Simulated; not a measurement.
# Chalcopyrite ZnSiP2

All values below come from PBE (plane waves, PAW).

Numerical settings: plane-wave cutoff 520 eV, 10×10×10 k mesh, Fermi–Dirac smearing 0.01 eV, scalar-relativistic PAW data made under PBE.

Cell (relaxed at this level):

```
CELL_PARAMETERS angstrom
     -2.70920     2.70920     5.26993
      2.70920    -2.70920     5.26993
      2.70920     2.70920    -5.26993
ATOMIC_POSITIONS crystal
  Zn 0.00000 0.00000 0.00000
  Zn 0.75000 0.25000 0.50000
  Si 0.50000 0.50000 0.00000
  Si 0.25000 0.75000 0.50000
  P  0.87500 0.85770 0.48270
  P  0.14230 0.62500 0.01730
  P  0.37500 0.39230 0.51730
  P  0.60770 0.12500 0.98270
```

```json
{
 "bulk_modulus": "84.3 GPa",
 "band_gap": "1.36 eV (direct)",
 "pressure derivative B′ of the bulk modulus": "4.5"
}
```

Measured, for comparison: band gap 2.1 eV (temperature not stated, not corrected to a static lattice, single crystal, optical, our sources range from 2.07 to 2.30; as tabulated in Martinez et al. (2015), arXiv:1506.05371). Computed (rounded) less measured: band gap -0.74 eV (-0.71 eV to -0.94 eV over the range).

Note: the bulk modulus comes from volumes at which shape and atoms were relaxed.

Static lattice: no zero-point or thermal effects.

The result took roughly 40 core-minutes.
